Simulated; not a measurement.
**Computed properties of Cd**

Cd:
```yaml
crystal:
  lattice:
    - [2.96872, 0.00000, 0.00000]
    - [-1.48436, 2.57099, 0.00000]
    - [0.00000, 0.00000, 5.46864]
  atoms:
    - { symbol: Cd, position: [0.33333, 0.66667, 0.75000] }
    - { symbol: Cd, position: [0.66667, 0.33333, 0.25000] }
```

Space group P6_3/mmc (No. 194), hcp (Mg type); conventional cell a = b = 2.969 Å, c = 5.469 Å, α = β = 90.00°, γ = 120.00°.

Method: the unnamed program at the PBEsol level (PAW). The cell and atoms are relaxed at this level. Other levels are named where they apply.

Cell and energy:

```yaml
volume_per_atom: 20.87 Å³
density: 8.94 g/cm³
```

Electronic structure:

```yaml
electronic_character: metallic (no gap)
Density of states at the Fermi level: 0.22 states/eV per atom (mean over ±0.08 eV)
```

Mechanics:

```yaml
Bulk modulus (Birch–Murnaghan fit): 58.0 GPa
Pressure derivative B′: 6.3
Elastic constants (relaxed ions, GPa): C11 = 107, C12 = 50.9, C13 = 45.6, C33 = 57.9, C44 = 14.8
mechanical_stability: stable (all eigenvalues of C positive)
hill_bulk_and_shear_moduli: 58.2 and 19.1 GPa
Young's modulus: 51.5 GPa
Poisson's ratio: 0.35
debye_temperature_from_the_elastic_constants: 177 K
```

Measured values beside these (the calculation is for a static lattice, so differences also hold thermal and zero-point effects unless the basis says static lattice):

| quantity | measured | PBEsol | basis and source |
|---|---|---|---|
| V (Å³/atom) | 21.01 | 20.87 | static lattice; 0 K; as given in K. Lejaeghere, V. Van Speybroeck, G. Van Oost et al., Critical reviews in solid state and materials sciences (2013), arXiv:1204.2733 |
| B₀ (GPa) | 53.8 | 58.0 | static lattice; 0 K; zero-point energy and finite temperature contributions removed; as given in Vázquez-Parga, Fernández-Martínez, Viñes, J. Chem. Theory Comput. (2023), doi:10.1021/acs.jctc.3c00612 |
| C11 (GPa) | 114 | 107 | temperature not stated; as given in Daniel N. Blaschke, Materials (2019), arXiv:1902.02451 |
| C12 (GPa) | 39.5 | 50.9 | temperature not stated; as given in Daniel N. Blaschke, Materials (2019), arXiv:1902.02451 |
| C13 (GPa) | 39.9 | 45.6 | temperature not stated; as given in Daniel N. Blaschke, Materials (2019), arXiv:1902.02451 |
| C33 (GPa) | 50.9 | 57.9 | temperature not stated; as given in Daniel N. Blaschke, Materials (2019), arXiv:1902.02451 |
| C44 (GPa) | 19.9 | 14.8 | temperature not stated; as given in Daniel N. Blaschke, Materials (2019), arXiv:1902.02451 |

The cell was relaxed with PBEsol under the symmetry of its start. As this level gives no gap, shear constants depend on the k-mesh and smearing (Fermi–Dirac, 0.1 eV here). Axis ratios of metals converge slowly with the k-mesh, so a and c are less sure than the volume. On the denser mesh and wider smearing of the elastic run this cell carries a stress of 0.4 GPa. Scalar-relativistic: spin–orbit coupling is off unless named, which matters more the heavier the elements.

Potentials: the later of the program's two PAW sets.
